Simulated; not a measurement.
# NS (doublet): correlated methods under varied settings at distance N1–S2 = 2.003 Å

Aim: run NS (doublet) at one geometry under a spread of methods and options, and see what each costs and gives.

Method: the settings change from run to run; program: unnamed code, Gaussian basis.

35 further runs of the same task are left out: 1 for a mislabelled method, 11 for a known fault of the program, 19 that didn't finish, 4 set aside as unsound or not needed.

### Step 1. What is computed

The geometry derives from a PBE0/def2-TZVP stationary point (not a proven minimum). One bond is set to the value named and the two fragments are kept rigid.

2 atoms, charge 0, spin multiplicity 2.

Atoms are counted from 1 here; the program's logs count them from 0.

No contacts short enough for the rule that draws bonds.

### Step 2. CCSD(T)/6-31G

in.yaml

```yaml
crystal:
  periodic: [false, false, false]
  atoms:
    - {symbol: N, position_ang: [0.000000, 0.000000, 0.000000]}
    - {symbol: S, position_ang: [0.000000, 0.000000, 2.003000]}
basis:
  gaussian: {orbitals: 6-31G}
magnetization: {spin_polarized: false, initial_magnetization: 1}
hamiltonian: {xc: {name: PBE}}
correlation: {method: ccsd_t, electrons: outside_noble_gas, diis_vectors: 2}
accuracy: high
```

Command:

```sh
$ dft run in.yaml --threads 1 --pin off --events-out ev --progress --plain --max-ram 2393MiB
```

Output, cut to the lines that bear on the results:

```text
Functional definition: PBE
  name "PBE"
  cite "Perdew, Burke & Ernzerhof, Phys. Rev. Lett. 77, 3865 (1996) doi:10.1103/PhysRevLett.77.3865"
  parent pbe
[...]
458 factors; integrals over basis functions are off by at most 3.4e-9 eV
[...]
mean field -12313.30235963 eV, -452.5055154604 hartree, gradient 3.0e-8 eV, S^2 0.750000; 3 other end points of the search recorded, 0 dependent functions left out
[...]
unrestricted determinant -12295.20161686 eV, -451.8403254326 hartree, S^2 2.1088
6 core orbitals not correlated: weight in the atoms' cores, before any rotation towards them, 1.000 or more for the frozen orbitals, at most 0.000 for the correlated occupied ones
reference -12290.85465309 eV, -451.6805774605 hartree; 6, 5 occupied and 10, 11 virtual orbitals, 458 factors
second order -8.40526721 eV of doubles, -0.63952677 eV of singles
cycle   1  -5.80749621 eV  change     1.5e0 eV  update   2.0e-1
[...]
cycle  65  -6.98665625 eV  change    1.1e-9 eV  update  4.2e-10
perturbative correction -0.64624751 eV, -0.0237491580 hartree
WARN: the results are in doubt because among natural orbitals full CI differs from the method by -0.112 eV
Total energy: -12298.48755684 eV, -451.9610814998 hartree
In doubt: among natural orbitals full CI differs from the method by -0.112 eV
```

It took 1.2 s on 1 thread of AMD EPYC 9R45, shared host.

From the report: correlation -7.6329 eV; T1 0.067; largest double amplitude 0.30. The orbitals are Kohn-Sham ones, so correlation energy and T1 don't compare with those on Hartree-Fock orbitals. Mind the lines of doubt at the end of the log.

### Step 3. MP2 on UHF/aug-cc-pVDZ

in.yaml

```yaml
crystal:
  periodic: [false, false, false]
  atoms:
    - {symbol: N, position_ang: [0.000000, 0.000000, 0.000000]}
    - {symbol: S, position_ang: [0.000000, 0.000000, 2.003000]}
basis:
  gaussian: {orbitals: aug-cc-pVDZ}
magnetization: {spin_polarized: true, initial_magnetization: 1}
hamiltonian: {pseudopotentials: {relativity: scalar}}
correlation: {method: mp2, electrons: outside_noble_gas}
output: {forces: true}
```

Same command.

Output, cut to the lines that bear on the results:

```text
Functional definition: HF
  name "HF"
  cite "Fock, Z. Phys. 61, 126 (1930) doi:10.1007/BF01340294"
  parent pbe
[...]
511 factors; integrals over basis functions are off by at most 7.7e-4 eV
[...]
mean field -12323.51639031 eV, -452.8808741645 hartree, gradient 2.3e-6 eV, S^2 2.035448; 10 other end points of the search recorded, 0 dependent functions left out
6 core orbitals not correlated: weight in the atoms' cores, before any rotation towards them, 1.000 or more for the frozen orbitals, at most 0.000 for the correlated occupied ones
reference -12323.51639031 eV, -452.8808741645 hartree; 6, 5 occupied and 38, 39 virtual orbitals, 511 factors
second order -5.52639997 eV of doubles, -0.00000000 eV of singles
[...]
Total energy: -12329.04279028 eV, -453.0839656174 hartree
Relativity: scalar
Atom 0 at     0.000000     0.000000     0.000000 Å, force    -0.000000    -0.000000     4.761652 eV/Å
Atom 1 at     0.000000     0.000000     2.003000 Å, force     0.000000     0.000000    -4.761652 eV/Å
Dipole moment:     0.000000     0.000000     0.134700 e Å
```

It took 1 s on 1 thread of AMD EPYC 9R45, shared host.

From the report: ⟨S²⟩ of the determinant 2.035 (pure doublet: 0.75). The determinant is far from a pure spin state, so its energy mixes those of several spin states (harmless only where they are near-degenerate, as at dissociation).

### Step 4. BCCD(T) on ROHF/6-31G*

in.yaml

```yaml
crystal:
  periodic: [false, false, false]
  atoms:
    - {symbol: N, position_ang: [0.000000, 0.000000, 0.000000]}
    - {symbol: S, position_ang: [0.000000, 0.000000, 2.003000]}
basis:
  gaussian: {orbitals: "6-31G*", point_charges: [{charge: -0.50, position_ang: [4.481, -0.931, 0.604]}]}
magnetization: {spin_polarized: false, initial_magnetization: 1}
correlation: {method: bccd_t, electrons: outside_noble_gas}
```

The command is unchanged.

Output, cut to the lines that bear on the results:

```text
Functional definition: HF
  name "HF"
  cite "Fock, Z. Phys. 61, 126 (1930) doi:10.1007/BF01340294"
  parent pbe
[...]
306 factors; integrals over basis functions are off by at most 6.2e-4 eV
[...]
mean field -12292.63457363 eV, -451.7459883339 hartree, gradient 3.5e-9 eV, S^2 0.750000; 22 other end points of the search recorded, 0 dependent functions left out
[...]
determinant -12292.63457363 eV, -451.7459883339 hartree, with singles and doubles -12301.04127561 eV, -452.0549289334 hartree
determinant -12292.63235672 eV, -451.7459068641 hartree, with singles and doubles -12301.73056984 eV, -452.0802600293 hartree
determinant -12292.62358754 eV, -451.7455846024 hartree, with singles and doubles -12301.00743346 eV, -452.0536852572 hartree
determinant -12292.60359999 eV, -451.7448500738 hartree, with singles and doubles -12301.68795849 eV, -452.0786940910 hartree
[...]
determinant -12292.63235672 eV, -451.7459068641 hartree, with singles and doubles -12301.83787976 eV, -452.0842035960 hartree
determinant -12292.60359999 eV, -451.7448500738 hartree, with singles and doubles -12301.79344811 eV, -452.0825707628 hartree
[...]
unrestricted determinant -12295.75878366 eV, -451.8608009350 hartree, S^2 2.0397
6 core orbitals not correlated: weight in the atoms' cores, before any rotation towards them, 1.000 or more for the frozen orbitals, at most 0.000 for the correlated occupied ones
reference -12292.63235672 eV, -451.7459068641 hartree; 6, 5 occupied and 22, 23 virtual orbitals, 306 factors
second order -7.89102644 eV of doubles, -0.09458290 eV of singles
cycle   1  -8.61835642 eV  change    5.9e-1 eV  update   1.8e-1
[...]
cycle  20  -9.40499768 eV  change   -4.0e-6 eV  update   3.9e-6
perturbative correction -0.39964122 eV, -0.0146865441 hartree
WARN: the results are in doubt because among natural orbitals full CI differs from the method by -0.132 eV
Total energy: -12302.43699563 eV, -452.1062206981 hartree
In doubt: among natural orbitals full CI differs from the method by -0.132 eV
```

Wall time 2.2 s (1 thread of AMD EPYC 9R45, shared host).

From the report: correlation -9.8046 eV; largest double amplitude 0.14. The program marks this result as in doubt; its last lines say why.

### Step 5. MRCISD+Q(3,4)/STO-3G

in.yaml

```yaml
crystal:
  periodic: [false, false, false]
  atoms:
    - {symbol: N, position_ang: [0.000000, 0.000000, 0.000000]}
    - {symbol: S, position_ang: [0.000000, 0.000000, 2.003000]}
basis:
  gaussian: {orbitals: STO-3G, fitting: {mean_field: def2-universal-jkfit}}
magnetization: {spin_polarized: false, initial_magnetization: 1}
correlation: {method: fic_mrcisd_q, electrons: all, active_space: {window: {electrons: 3, orbitals: 4}}}
```

The command is unchanged.

Output:

```text
Functional definition: HF
  name "HF"
  cite "Fock, Z. Phys. 61, 126 (1930) doi:10.1007/BF01340294"
  parent pbe
  exchange = exact_x
  correlation = 0
205 factors; integrals over basis functions are off by at most 8.7e-3 eV
mean field evaluation 1: about -12153.8647 eV, gradient 1.0e1 eV
mean field evaluation 2: about -12152.6208 eV, gradient 2.1e1 eV
mean field evaluation 4: about -12154.6947 eV, gradient 6.4e0 eV
mean field evaluation 8: about -12155.0291 eV, gradient 1.6e0 eV
mean field evaluation 16: about -12151.3635 eV, gradient 1.5e1 eV
mean field evaluation 32: about -12155.1854 eV, gradient 2.5e-2 eV
mean field evaluation 64: about -12155.1854 eV, gradient 5.2e-3 eV
mean field evaluation 96: about -12155.0975 eV, gradient 2.4e-1 eV
mean field evaluation 128: about -12155.1854 eV, gradient 5.4e-3 eV
mean field -12155.81752308 eV, -446.7180544641 hartree, gradient 7.5e-6 eV, S^2 0.750000; 9 other end points of the search recorded, 0 dependent functions left out
[... 1 line left out ...]
state -12159.00296770 eV, -446.8351173948 hartree
contracted CI cycle   1: correlation 0.00000000 eV, 0.0000000000 hartree, residual 6.80e0 eV
contracted CI cycle   2: correlation -1.56813488 eV, -0.0576278939 hartree, residual 3.25e0 eV
contracted CI cycle   3: correlation -1.87611248 eV, -0.0689458618 hartree, residual 1.20e0 eV
contracted CI cycle   4: correlation -1.91285885 eV, -0.0702962662 hartree, residual 4.66e-1 eV
contracted CI cycle   5: correlation -1.91778334 eV, -0.0704772377 hartree, residual 1.79e-1 eV
contracted CI cycle   6: correlation -1.91904431 eV, -0.0705235778 hartree, residual 1.05e-1 eV
contracted CI cycle   7: correlation -1.91941073 eV, -0.0705370435 hartree, residual 5.64e-2 eV
contracted CI cycle   8: correlation -1.91950001 eV, -0.0705403244 hartree, residual 2.30e-2 eV
contracted CI cycle   9: correlation -1.91951019 eV, -0.0705406983 hartree, residual 6.39e-3 eV
contracted CI cycle  10: correlation -1.91951113 eV, -0.0705407328 hartree, residual 2.58e-3 eV
contracted CI cycle  11: correlation -1.91951127 eV, -0.0705407381 hartree, residual 8.79e-4 eV
state -12159.00296770 eV, -446.8351173948 hartree; corrected -12161.16328962 eV, -446.9145077609 hartree
state -12157.08133163 eV, -446.7644985715 hartree
contracted CI cycle   1: correlation 0.00000000 eV, 0.0000000000 hartree, residual 5.77e0 eV
contracted CI cycle   2: correlation -1.11091118 eV, -0.0408252328 hartree, residual 3.21e0 eV
contracted CI cycle   3: correlation -1.47258933 eV, -0.0541166598 hartree, residual 2.13e0 eV
contracted CI cycle   4: correlation -1.80546546 eV, -0.0663496318 hartree, residual 3.25e0 eV
contracted CI cycle   5: correlation -0.13267337 eV, -0.0048756565 hartree, residual 5.09e0 eV
contracted CI cycle   6: correlation -0.52288883 eV, -0.0192158099 hartree, residual 2.20e0 eV
contracted CI cycle   7: correlation -0.04724814 eV, -0.0017363373 hartree, residual 9.14e0 eV
contracted CI cycle   8: correlation -0.53317226 eV, -0.0195937191 hartree, residual 1.24e0 eV
contracted CI cycle   9: correlation -0.79159659 eV, -0.0290906382 hartree, residual 2.38e0 eV
contracted CI cycle  10: correlation 0.03967730 eV, 0.0014581139 hartree, residual 6.80e0 eV
contracted CI cycle  11: correlation -0.77337935 eV, -0.0284211669 hartree, residual 1.45e0 eV
contracted CI cycle  12: correlation -0.87784668 eV, -0.0322602706 hartree, residual 1.18e0 eV
contracted CI cycle  13: correlation -1.09013123 eV, -0.0400615837 hartree, residual 2.62e0 eV
contracted CI cycle  14: correlation -0.11771427 eV, -0.0043259197 hartree, residual 3.66e0 eV
contracted CI cycle  15: correlation -0.63808357 eV, -0.0234491388 hartree, residual 4.22e0 eV
contracted CI cycle  16: correlation -1.96217234 eV, -0.0721085035 hartree, residual 4.87e0 eV
contracted CI cycle  17: correlation 1.48872443 eV, 0.0547096137 hartree, residual 1.17e1 eV
contracted CI cycle  18: correlation -0.70884499 eV, -0.0260495728 hartree, residual 3.30e0 eV
[... 237 lines left out ...]
contracted CI cycle 256: correlation -0.98454863 eV, -0.0361814946 hartree, residual 2.37e0 eV
contracted CI cycle 257: correlation -1.09505865 eV, -0.0402426630 hartree, residual 1.67e0 eV
contracted CI cycle 258: correlation 0.11385530 eV, 0.0041841053 hartree, residual 6.45e0 eV
contracted CI cycle 259: correlation -0.98689701 eV, -0.0362677962 hartree, residual 2.56e0 eV
contracted CI cycle 260: correlation -1.15085363 eV, -0.0422930910 hartree, residual 1.57e0 eV
contracted CI cycle 261: correlation -1.39357869 eV, -0.0512130721 hartree, residual 2.85e0 eV
contracted CI cycle 262: correlation -1.91480068 eV, -0.0703676271 hartree, residual 4.59e0 eV
contracted CI cycle 263: correlation -0.53765357 eV, -0.0197584043 hartree, residual 3.18e0 eV
contracted CI cycle 264: correlation -0.79394373 eV, -0.0291768939 hartree, residual 1.73e0 eV
contracted CI cycle 265: correlation 0.32381864 eV, 0.0119001154 hartree, residual 1.22e1 eV
contracted CI cycle 266: correlation -0.78360393 eV, -0.0287969132 hartree, residual 1.87e0 eV
contracted CI cycle 267: correlation -0.85459830 eV, -0.0314059082 hartree, residual 1.66e0 eV
contracted CI cycle 268: correlation -0.03834838 eV, -0.0014092769 hartree, residual 9.10e0 eV
contracted CI cycle 269: correlation -0.79848609 eV, -0.0293438227 hartree, residual 4.32e0 eV
contracted CI cycle 270: correlation -0.97782522 eV, -0.0359344140 hartree, residual 2.58e0 eV
contracted CI cycle 271: correlation -1.22161633 eV, -0.0448935720 hartree, residual 3.08e0 eV
contracted CI cycle 272: correlation -1.39375794 eV, -0.0512196597 hartree, residual 1.14e0 eV
contracted CI cycle 273: correlation -1.47353684 eV, -0.0541514803 hartree, residual 3.30e0 eV
contracted CI cycle 274: correlation 2.35545998 eV, 0.0865615576 hartree, residual 8.39e0 eV
contracted CI cycle 275: correlation 0.63388892 eV, 0.0232949883 hartree, residual 4.26e0 eV
contracted CI cycle 276: correlation -1.69480094 eV, -0.0622827858 hartree, residual 2.42e0 eV
contracted CI cycle 277: correlation -1.83715824 eV, -0.0675143202 hartree, residual 2.14e0 eV
contracted CI cycle 278: correlation -2.05469364 eV, -0.0755085985 hartree, residual 4.19e0 eV
contracted CI cycle 279: correlation 2.34279414 eV, 0.0860960967 hartree, residual 8.59e0 eV
contracted CI cycle 280: correlation -2.05779582 eV, -0.0756226016 hartree, residual 4.73e0 eV
contracted CI cycle 281: correlation 2.34416834 eV, 0.0861465975 hartree, residual 8.68e0 eV
contracted CI cycle 282: correlation -2.05879260 eV, -0.0756592327 hartree, residual 4.40e0 eV
contracted CI cycle 283: correlation 2.34467807 eV, 0.0861653299 hartree, residual 8.67e0 eV
contracted CI cycle 284: correlation -2.05898265 eV, -0.0756662167 hartree, residual 4.53e0 eV
contracted CI cycle 285: correlation 2.34473258 eV, 0.0861673331 hartree, residual 8.72e0 eV
contracted CI cycle 286: correlation -2.05910405 eV, -0.0756706781 hartree, residual 4.41e0 eV
contracted CI cycle 287: correlation 2.34477071 eV, 0.0861687343 hartree, residual 8.73e0 eV
contracted CI cycle 288: correlation -2.05911440 eV, -0.0756710585 hartree, residual 4.43e0 eV
contracted CI cycle 289: correlation 2.34474681 eV, 0.0861678559 hartree, residual 8.76e0 eV
contracted CI cycle 290: correlation -2.05913753 eV, -0.0756719084 hartree, residual 4.37e0 eV
contracted CI cycle 291: correlation 2.34473765 eV, 0.0861675192 hartree, residual 8.78e0 eV
contracted CI cycle 292: correlation -2.05914050 eV, -0.0756720176 hartree, residual 4.36e0 eV
contracted CI cycle 293: correlation 2.34471826 eV, 0.0861668066 hartree, residual 8.80e0 eV
contracted CI cycle 294: correlation -2.05914856 eV, -0.0756723137 hartree, residual 4.33e0 eV
contracted CI cycle 295: correlation 2.34470578 eV, 0.0861663480 hartree, residual 8.82e0 eV
contracted CI cycle 296: correlation -2.05915176 eV, -0.0756724316 hartree, residual 4.31e0 eV
contracted CI cycle 297: correlation 2.34469214 eV, 0.0861658468 hartree, residual 8.84e0 eV
contracted CI cycle 298: correlation -2.05915609 eV, -0.0756725904 hartree, residual 4.29e0 eV
contracted CI cycle 299: correlation 2.34468158 eV, 0.0861654589 hartree, residual 8.85e0 eV
contracted CI cycle 300: correlation -2.05915889 eV, -0.0756726934 hartree, residual 4.27e0 eV
state -12157.08133163 eV, -446.7644985715 hartree; corrected -12160.95569335 eV, -446.9068787389 hartree
state -12159.00296770 eV, -446.8351173948 hartree; corrected -12161.16328962 eV, -446.9145077609 hartree
1 active orbitals were swapped for others, from the solution at -12157.08130995 eV, -446.7644977750 hartree to that at -12159.00294444 eV, -446.8351165400 hartree; typed "places" are swapped only where nearly empty or full, and so, without "given_window_search", are "orbital_numbers", "shells" and a window whose orbitals a file names under [Active]
Total energy: -12161.16328962 eV, -446.9145077609 hartree
```

Wall time 1.1 s (1 thread of AMD EPYC 9R45, shared host).

From the report: 6 determinants; active occupations 1.34, 1.00, 0.66, 0.00.

### Step 6. CASSCF(3,2)/6-31++G**

in.yaml

```yaml
crystal:
  periodic: [false, false, false]
  atoms:
    - {symbol: N, position_ang: [0.000000, 0.000000, 0.000000]}
    - {symbol: S, position_ang: [0.000000, 0.000000, 2.003000]}
basis:
  gaussian: {orbitals: "6-31++G**"}
magnetization: {spin_polarized: false, initial_magnetization: 1}
correlation: {active_space: {window: {electrons: 3, orbitals: 2}}}
```

Launched as before.

Output, cut to the lines that bear on the results:

```text
Functional definition: HF
  name "HF"
  cite "Fock, Z. Phys. 61, 126 (1930) doi:10.1007/BF01340294"
  parent pbe
[...]
365 factors; integrals over basis functions are off by at most 8.2e-4 eV
[...]
mean field -12292.71869337 eV, -451.7490796772 hartree, gradient 1.3e-6 eV, S^2 0.750000; 8 other end points of the search recorded, 0 dependent functions left out
reference -12292.71869337 eV, -451.7490796772 hartree; 12, 11 occupied and 30, 31 virtual orbitals, 365 factors
state -12292.71869337 eV, -451.7490796772 hartree
Total energy: -12292.71869337 eV, -451.7490796772 hartree
```

It took 0.66 s on 1 thread of AMD EPYC 9R45, shared host.

From the report: 2 determinants; active occupations 2.00, 1.00. With so small a space the active step adds no correlation: the energy is the mean field's.

### Step 7. NEVPT2(1,3)/def2-SVPD

in.yaml

```yaml
crystal:
  periodic: [false, false, false]
  atoms:
    - {symbol: N, position_ang: [0.000000, 0.000000, 0.000000]}
    - {symbol: S, position_ang: [0.000000, 0.000000, 2.003000]}
basis:
  gaussian: {orbitals: def2-SVPD, fitting: {mean_field: def2-universal-jkfit}}
magnetization: {spin_polarized: false, initial_magnetization: 1}
hamiltonian: {pseudopotentials: {relativity: scalar}}
correlation: {method: sc_nevpt2, electrons: valence, active_space: {window: {electrons: 1, orbitals: 3}}}
```

Launched as before.

Output, cut to the lines that bear on the results:

```text
Functional definition: HF
  name "HF"
  cite "Fock, Z. Phys. 61, 126 (1930) doi:10.1007/BF01340294"
  parent pbe
[...]
205 factors; integrals over basis functions are off by at most 2.4e-1 eV
[...]
mean field -12315.55884386 eV, -452.5884397263 hartree, gradient 8.4e-7 eV, S^2 0.750000; 7 other end points of the search recorded, 0 dependent functions left out
reference -12315.55884386 eV, -452.5884397263 hartree; 12, 11 occupied and 35, 36 virtual orbitals, 205 factors
state -12315.55884386 eV, -452.5884397263 hartree
state -12315.55884386 eV, -452.5884397263 hartree; corrected -12323.71866200 eV, -452.8883075120 hartree
state -12315.53979528 eV, -452.5877397040 hartree
state -12315.53979528 eV, -452.5877397040 hartree; corrected -12322.60436948 eV, -452.8473580173 hartree
state -12315.55884386 eV, -452.5884397263 hartree; corrected -12323.71866200 eV, -452.8883075120 hartree
WARN: 2 active orbitals are nearly empty or full. The corrections depend on them more than the energy does, and are more stable in an active space without them
Total energy: -12323.71866200 eV, -452.8883075120 hartree
Relativity: scalar
```

Wall time 0.72 s (1 thread of AMD EPYC 9R45, shared host).

From the report: 1 determinant; active occupations 1.00, 0.00, 0.00. 

### Step 8. CCSD(T) on ROHF/def2-mTZVP

in.yaml

```yaml
crystal:
  periodic: [false, false, false]
  atoms:
    - {symbol: N, position_ang: [0.000000, 0.000000, 0.000000]}
    - {symbol: S, position_ang: [0.000000, 0.000000, 2.003000]}
basis:
  gaussian: {orbitals: def2-mTZVP}
magnetization: {spin_polarized: false, initial_magnetization: 1}
correlation: {method: ccsd_t, electrons: outside_noble_gas}
```

The command is unchanged.

Output, cut to the lines that bear on the results:

```text
Functional definition: HF
  name "HF"
  cite "Fock, Z. Phys. 61, 126 (1930) doi:10.1007/BF01340294"
  parent pbe
[...]
345 factors; integrals over basis functions are off by at most 9.7e-4 eV
[...]
mean field -12293.75875833 eV, -451.7873013596 hartree, gradient 1.6e-6 eV, S^2 0.750000; 10 other end points of the search recorded, 0 dependent functions left out
[...]
determinant -12293.75875833 eV, -451.7873013596 hartree, with singles and doubles -12302.57202010 eV, -452.1111827557 hartree
determinant -12293.73388720 eV, -451.7863873625 hartree, with singles and doubles -12303.22373702 eV, -452.1351329108 hartree
determinant -12293.23572615 eV, -451.7680802816 hartree, with singles and doubles -12302.42531629 eV, -452.1057914903 hartree
determinant -12292.87561184 eV, -451.7548463248 hartree, with singles and doubles -12300.56922633 eV, -452.0375814423 hartree
determinant -12291.24924341 eV, -451.6950783872 hartree, with singles and doubles -12299.41740626 eV, -451.9952528356 hartree
determinant -12293.73388720 eV, -451.7863873625 hartree, with singles and doubles -12303.32728998 eV, -452.1389384120 hartree
unrestricted determinant -12296.83718338 eV, -451.9004313935 hartree, S^2 2.0427
6 core orbitals not correlated: weight in the atoms' cores, before any rotation towards them, 1.000 or more for the frozen orbitals, at most 0.000 for the correlated occupied ones
reference -12293.73388720 eV, -451.7863873625 hartree; 6, 5 occupied and 29, 30 virtual orbitals, 345 factors
second order -8.37883815 eV of doubles, -0.09651491 eV of singles
cycle   1  -9.59340113 eV  change    1.7e-6 eV  update   3.5e-6
[...]
cycle   3  -9.59338567 eV  change    5.9e-6 eV  update   2.2e-6
perturbative correction -0.83488817 eV, -0.0306815744 hartree
WARN: these amplitudes may be one of several solutions (largest doubles amplitude 0.26, level shift 0.80 eV)
Total energy: -12304.16216104 eV, -452.1696193575 hartree
```

Wall time 2.3 s (1 thread of AMD EPYC 9R45, shared host).

From the report: correlation -10.4283 eV; T1 0.128; largest double amplitude 0.26. The report flags that the cluster equations may have other roots.

(Continued in part 2 of 2.)
